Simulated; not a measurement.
# AlNH (quartet): the correlation ladder at distance N2–H3 = 1.121 Å, 6-31G, part 2 of 2

Gaussian basis; 6-31G, core rule «outside noble gas», up to 6 orbitals frozen. The steps go on from the part before.

### Step 11. CASSCF and NEVPT2, 5 electrons in 5 orbitals

in.yaml

```yaml
crystal:
  periodic: [false, false, false]
  atoms:
    - {symbol: Al, position_ang: [0.000000, -0.029844, 0.690813]}
    - {symbol: N, position_ang: [0.000000, 0.122917, -1.212036]}
    - {symbol: H, position_ang: [0.000000, -0.909208, -1.649482]}
basis:
  gaussian: {orbitals: 6-31G}
magnetization: {spin_polarized: false, initial_magnetization: 3}
correlation: {method: sc_nevpt2, electrons: outside_noble_gas, active_space: {window: {electrons: 5, orbitals: 5}}}
```

Started as:

```bash
$ dft run in.yaml --threads 1 --pin off --events-out ev --progress --plain --max-ram 2393MiB
```

What it wrote (excerpt; [...] marks lines left out):

```text
Functional definition: HF
  name "HF"
  cite "Fock, Z. Phys. 61, 126 (1930) doi:10.1007/BF01340294"
  parent pbe
[...]
302 factors; integrals over basis functions are off by at most 2.6e-4 eV
[...]
mean field -8075.51248332 eV, -296.7696099831 hartree, gradient 2.1e-6 eV, S^2 3.750000; 14 other end points of the search recorded, 0 dependent functions left out
reference -8075.51248332 eV, -296.7696099831 hartree; 12, 9 occupied and 12, 15 virtual orbitals, 302 factors
state -8076.18352600 eV, -296.7942703467 hartree
state -8076.18352600 eV, -296.7942703467 hartree; corrected -8078.45303433 eV, -296.8776732395 hartree
Total energy: -8078.45303433 eV, -296.8776732395 hartree
```

Run time: 0.96 s. Hardware: 1 thread of Arm Neoverse V2, shared host.

From the report: 17 determinants; active occupations 1.97, 1.00, 1.00, 1.00, 0.03.

### Step 12. CASSCF and MRCISD+Q, 9 electrons in 9 orbitals

Changes to in.yaml since step 11:

```diff
@@ -9,2 +9,2 @@
 magnetization: {spin_polarized: false, initial_magnetization: 3}
-correlation: {method: sc_nevpt2, electrons: outside_noble_gas, active_space: {window: {electrons: 5, orbitals: 5}}}
+correlation: {method: fic_mrcisd_q, electrons: outside_noble_gas, active_space: {window: {electrons: 9, orbitals: 9}, shells: [{species: Al, l: s, shell: 3}, {species: Al, l: p, shell: 3}, {species: H, l: s, shell: 1}, {species: "N", l: s, shell: 2}, {species: "N", l: p, shell: 2}]}}
```

The command is unchanged.

What it wrote (excerpt; [...] marks lines left out):

```text
Functional definition: HF
  name "HF"
  cite "Fock, Z. Phys. 61, 126 (1930) doi:10.1007/BF01340294"
  parent pbe
[...]
515 factors; integrals over basis functions are off by at most 1.1e-7 eV
[...]
mean field -8075.51261135 eV, -296.7696146882 hartree, gradient 2.2e-6 eV, S^2 3.750000; 14 other end points of the search recorded, 0 dependent functions left out
reference -8075.51261135 eV, -296.7696146882 hartree; 12, 9 occupied and 12, 15 virtual orbitals, 515 factors
state -8077.59682120 eV, -296.8462079873 hartree
contracted CI cycle   1: correlation 0.00000000 eV, 0.0000000000 hartree, residual 8.93e0 eV
contracted CI cycle   2: correlation -1.22589908 eV, -0.0450509601 hartree, residual 2.02e0 eV
contracted CI cycle   3: correlation -1.29308005 eV, -0.0475198155 hartree, residual 5.63e-1 eV
contracted CI cycle   4: correlation -1.29865200 eV, -0.0477245807 hartree, residual 1.70e-1 eV
contracted CI cycle   5: correlation -1.29914891 eV, -0.0477428417 hartree, residual 5.27e-2 eV
contracted CI cycle   6: correlation -1.29919466 eV, -0.0477445231 hartree, residual 1.46e-2 eV
contracted CI cycle   7: correlation -1.29919825 eV, -0.0477446552 hartree, residual 3.63e-3 eV
contracted CI cycle   8: correlation -1.29919851 eV, -0.0477446645 hartree, residual 1.11e-3 eV
state -8077.59682120 eV, -296.8462079873 hartree; corrected -8078.93175967 eV, -296.8952660714 hartree
Total energy: -8078.93175967 eV, -296.8952660714 hartree
Checks for a lower state left out: starts, orbital_swaps
```

It took 3.2 s on 1 thread of Arm Neoverse V2, shared host; peak memory 0.31 GiB.

From the report: 3,528 determinants; active occupations 1.99, 1.96, 1.96, 1.01, 1.00, 0.99, 0.04, 0.03, 0.02.

### Step 13. CASSCF and MRCISD+Q(relaxed), 9 electrons in 9 orbitals

in.yaml

```yaml
crystal:
  periodic: [false, false, false]
  atoms:
    - {symbol: Al, position_ang: [0.000000, -0.029844, 0.690813]}
    - {symbol: N, position_ang: [0.000000, 0.122917, -1.212036]}
    - {symbol: H, position_ang: [0.000000, -0.909208, -1.649482]}
basis:
  gaussian: {orbitals: 6-31G}
magnetization: {spin_polarized: false, initial_magnetization: 3}
correlation: {method: fic_mrcisd_q_relaxed, electrons: outside_noble_gas, active_space: {window: {electrons: 9, orbitals: 9}, shells: [{species: Al, l: s, shell: 3}, {species: Al, l: p, shell: 3}, {species: H, l: s, shell: 1}, {species: "N", l: s, shell: 2}, {species: "N", l: p, shell: 2}]}}
```

Same command.

What it wrote (excerpt; [...] marks lines left out):

```text
Functional definition: HF
  name "HF"
  cite "Fock, Z. Phys. 61, 126 (1930) doi:10.1007/BF01340294"
  parent pbe
[...]
515 factors; integrals over basis functions are off by at most 1.1e-7 eV
[...]
mean field -8075.51261135 eV, -296.7696146882 hartree, gradient 2.2e-6 eV, S^2 3.750000; 14 other end points of the search recorded, 0 dependent functions left out
reference -8075.51261135 eV, -296.7696146882 hartree; 12, 9 occupied and 12, 15 virtual orbitals, 515 factors
state -8077.59682120 eV, -296.8462079873 hartree
contracted CI cycle   1: correlation -0.00000000 eV, -0.0000000000 hartree, residual 8.93e0 eV
contracted CI cycle   2: correlation -1.22589908 eV, -0.0450509601 hartree, residual 2.24e0 eV
contracted CI cycle   3: correlation -1.30105432 eV, -0.0478128642 hartree, residual 1.08e0 eV
[...]
contracted CI cycle  10: correlation -1.34085249 eV, -0.0492754203 hartree, residual 3.88e-2 eV
contracted CI cycle  11: correlation -1.34088402 eV, -0.0492765789 hartree, residual 2.01e-2 eV
contracted CI cycle  12: correlation -1.34089244 eV, -0.0492768881 hartree, residual 1.16e-2 eV
contracted CI cycle  13: correlation -1.34089572 eV, -0.0492770089 hartree, residual 8.01e-3 eV
contracted CI cycle  14: correlation -1.34089751 eV, -0.0492770745 hartree, residual 6.48e-3 eV
contracted CI cycle  15: correlation -1.34089861 eV, -0.0492771149 hartree, residual 5.22e-3 eV
contracted CI cycle  16: correlation -1.34089923 eV, -0.0492771377 hartree, residual 3.38e-3 eV
contracted CI cycle  17: correlation -1.34089947 eV, -0.0492771466 hartree, residual 2.07e-3 eV
contracted CI cycle  18: correlation -1.34089956 eV, -0.0492771500 hartree, residual 1.32e-3 eV
state -8077.59682120 eV, -296.8462079873 hartree; corrected -8078.97984034 eV, -296.8970330034 hartree
Total energy: -8078.97984034 eV, -296.8970330034 hartree
Checks for a lower state left out: starts, orbital_swaps
```

It took 4.2 s on 1 thread of Arm Neoverse V2, shared host; peak memory 0.31 GiB.

From the report: 3,528 determinants; active occupations 1.99, 1.96, 1.96, 1.01, 1.00, 0.99, 0.04, 0.03, 0.02.

### Step 14. CASSCF and NEVPT2, 9 electrons in 9 orbitals

in.yaml

```yaml
crystal:
  periodic: [false, false, false]
  atoms:
    - {symbol: Al, position_ang: [0.000000, -0.029844, 0.690813]}
    - {symbol: N, position_ang: [0.000000, 0.122917, -1.212036]}
    - {symbol: H, position_ang: [0.000000, -0.909208, -1.649482]}
basis:
  gaussian: {orbitals: 6-31G}
magnetization: {spin_polarized: false, initial_magnetization: 3}
correlation: {method: sc_nevpt2, electrons: outside_noble_gas, active_space: {window: {electrons: 9, orbitals: 9}, shells: [{species: Al, l: s, shell: 3}, {species: Al, l: p, shell: 3}, {species: H, l: s, shell: 1}, {species: "N", l: s, shell: 2}, {species: "N", l: p, shell: 2}]}}
```

Same command.

What it wrote (excerpt; [...] marks lines left out):

```text
Functional definition: HF
  name "HF"
  cite "Fock, Z. Phys. 61, 126 (1930) doi:10.1007/BF01340294"
  parent pbe
[...]
515 factors; integrals over basis functions are off by at most 1.1e-7 eV
[...]
mean field -8075.51261135 eV, -296.7696146882 hartree, gradient 2.2e-6 eV, S^2 3.750000; 14 other end points of the search recorded, 0 dependent functions left out
reference -8075.51261135 eV, -296.7696146882 hartree; 12, 9 occupied and 12, 15 virtual orbitals, 515 factors
state -8077.59682120 eV, -296.8462079873 hartree
state -8077.59682120 eV, -296.8462079873 hartree; corrected -8078.61415500 eV, -296.8835943148 hartree
Total energy: -8078.61415500 eV, -296.8835943148 hartree
Checks for a lower state left out: starts, orbital_swaps
```

It took 2 s on 1 thread of Arm Neoverse V2, shared host.

From the report: 3,528 determinants; active occupations 1.99, 1.96, 1.96, 1.01, 1.00, 0.99, 0.04, 0.03, 0.02.

### Step 15. Full CI

in.yaml

```yaml
crystal:
  periodic: [false, false, false]
  atoms:
    - {symbol: Al, position_ang: [0.000000, -0.029844, 0.690813]}
    - {symbol: N, position_ang: [0.000000, 0.122917, -1.212036]}
    - {symbol: H, position_ang: [0.000000, -0.909208, -1.649482]}
basis:
  gaussian: {orbitals: 6-31G}
magnetization: {spin_polarized: false, initial_magnetization: 3}
correlation: {method: fci, electrons: outside_noble_gas}
```

The command is unchanged.

What it wrote (excerpt; [...] marks lines left out):

```text
Functional definition: HF
  name "HF"
  cite "Fock, Z. Phys. 61, 126 (1930) doi:10.1007/BF01340294"
  parent pbe
[...]
515 factors; integrals over basis functions are off by at most 1.1e-7 eV
[...]
mean field -8075.51261135 eV, -296.7696146882 hartree, gradient 2.2e-6 eV, S^2 3.750000; 14 other end points of the search recorded, 0 dependent functions left out
[...]
determinant -8075.51261135 eV, -296.7696146882 hartree, with singles and doubles -8078.86162810 eV, -296.8926887835 hartree
determinant -8075.45465270 eV, -296.7674847469 hartree, with singles and doubles -8078.78645480 eV, -296.8899262159 hartree
determinant -8074.61356301 eV, -296.7365752709 hartree, with singles and doubles -8077.88822177 eV, -296.8569167606 hartree
determinant -8075.51261135 eV, -296.7696146882 hartree, with singles and doubles -8078.86610060 eV, -296.8928531448 hartree
determinant -8075.45465270 eV, -296.7674847469 hartree, with singles and doubles -8078.79293791 eV, -296.8901644658 hartree
6 core orbitals not correlated: weight in the atoms' cores, before any rotation towards them, 1.000 or more for the frozen orbitals, at most 0.000 for the correlated occupied ones
reference -8075.51261135 eV, -296.7696146882 hartree; 6, 3 occupied and 12, 15 virtual orbitals, 515 factors
state -8078.97877266 eV, -296.8969937668 hartree
Total energy: -8078.97877266 eV, -296.8969937668 hartree
```

Wall time 1.8 min (1 thread of Arm Neoverse V2, shared host); peak memory 0.99 GiB.

From the report: 7,588,672 determinants, symmetry A''.

### Step 16. Natural occupations

Natural occupations of the FCI state about the gap (report; correlated orbitals 1 to 10): 1.980, 1.955, 1.935, 1.002, 0.995, 0.989, 0.040, 0.035, 0.030, 0.014. The count of effectively unpaired electrons, Σ n²(2 − n)², is 3.04; a single determinant of this spin has 3.

### Step 17. The ladder

The yardstick is full CI for this spin, exact in this basis with these frozen cores. Rows without a time come out of other runs: HF, MP2 and CCSD of CCSD(T), CCSDT of CCSDT(Q), CASSCF and MRCISD of the multireference runs.

Differences are taken before rounding.

```
                   method  energy from the lowest RHF (kcal/mol)  from FCI (kcal/mol)     time
                      RHF                                   0.00               +79.93         
                      UHF                                  -3.30               +76.64         
                     RMP2                                 -65.76               +14.18         
                     UMP2                                 -65.80               +14.13         
                     CISD                                 -73.77                +6.16   0.72 s
                    RCCSD                                 -77.34                +2.60         
                    UCCSD                                 -77.60                +2.33         
                 RCCSD(T)                                 -79.31                +0.62    1.4 s
                 UCCSD(T)                                 -79.32                +0.61    1.5 s
                  BCCD(T)                                 -79.23                +0.71    1.6 s
                   RCCSDT                                 -79.69                +0.25         
                   UCCSDT                                 -79.72                +0.22         
                RCCSDT(Q)                                 -79.93                +0.01    3.7 s
                UCCSDT(Q)                                 -79.97                -0.03    3.3 s
                  RCCSDTQ                                 -79.93                +0.01     31 s
              CASSCF pair                                 -15.47               +64.46         
              NEVPT2 pair                                 -67.81               +12.12   0.96 s
              MRCISD pair                                 -74.82                +5.12         
            MRCISD+Q pair                                 -79.19                +0.74    1.2 s
           CASSCF valence                                 -48.07               +31.87         
           NEVPT2 valence                                 -71.53                +8.41      2 s
           MRCISD valence                                 -78.03                +1.91         
         MRCISD+Q valence                                 -78.85                +1.08    3.2 s
MRCISD+Q(relaxed) valence                                 -79.96                -0.02    4.2 s
                      FCI                                 -79.93                    0  1.8 min
```

Among the levels timed on like hardware and quicker than the yardstick, those that no quicker one beats, quickest first: CISD (0.72 s, +6.16 kcal/mol); MRCISD+Q pair (1.2 s, +0.74 kcal/mol); RCCSD(T) (1.4 s, +0.62 kcal/mol); UCCSD(T) (1.5 s, +0.61 kcal/mol); UCCSDT(Q) (3.3 s, -0.03 kcal/mol); RCCSDT(Q) (3.7 s, +0.01 kcal/mol).

### Step 18. Summary of results

What follows sums up all 2 parts.

| quantity | value |
| --- | --- |
| FCI below the RHF energy | -3.4663 eV |
| RMP2 from FCI | +14.18 kcal/mol |
| UMP2 from FCI | +14.13 kcal/mol |
| RCCSD from FCI | +2.60 kcal/mol |
| RCCSD(T) from FCI | +0.62 kcal/mol |
| UCCSD(T) from FCI | +0.61 kcal/mol |
| RCCSDT(Q) from FCI | +0.01 kcal/mol |
| UCCSDT(Q) from FCI | -0.03 kcal/mol |
| NEVPT2 pair from FCI | +12.12 kcal/mol |
| MRCISD+Q pair from FCI | +0.74 kcal/mol |
| NEVPT2 valence from FCI | +8.41 kcal/mol |
| levels within 1 kcal/mol (43 meV) | RCCSD(T), UCCSD(T), BCCD(T), RCCSDT, UCCSDT, RCCSDT(Q), UCCSDT(Q), RCCSDTQ, MRCISD+Q pair, MRCISD+Q(relaxed) valence |
| T1 diagnostic | 0.046 |
| effectively unpaired electrons | 3.04 |

In words: RCCSD(T) lands +0.62 kcal/mol from the yardstick (0.8 % of the correlation energy). The occupations are near whole numbers, but T1 = 0.046 shows that the orbitals relax strongly. Of the multireference levels listed MRCISD+Q(relaxed) valence comes nearest in total energy (-0.02 kcal/mol), which doesn't show that its space is the better one. These misses are within one basis, not against nature; the frozen cores of restricted and unrestricted runs differ, which can shift their rows.

For cost: RCCSDT(Q) gets within 0.01 kcal/mol in 3.7 s, where FCI took 1.8 min; the quickest level in the cost chart, CISD, takes 0.72 s and misses by 6.16 kcal/mol.
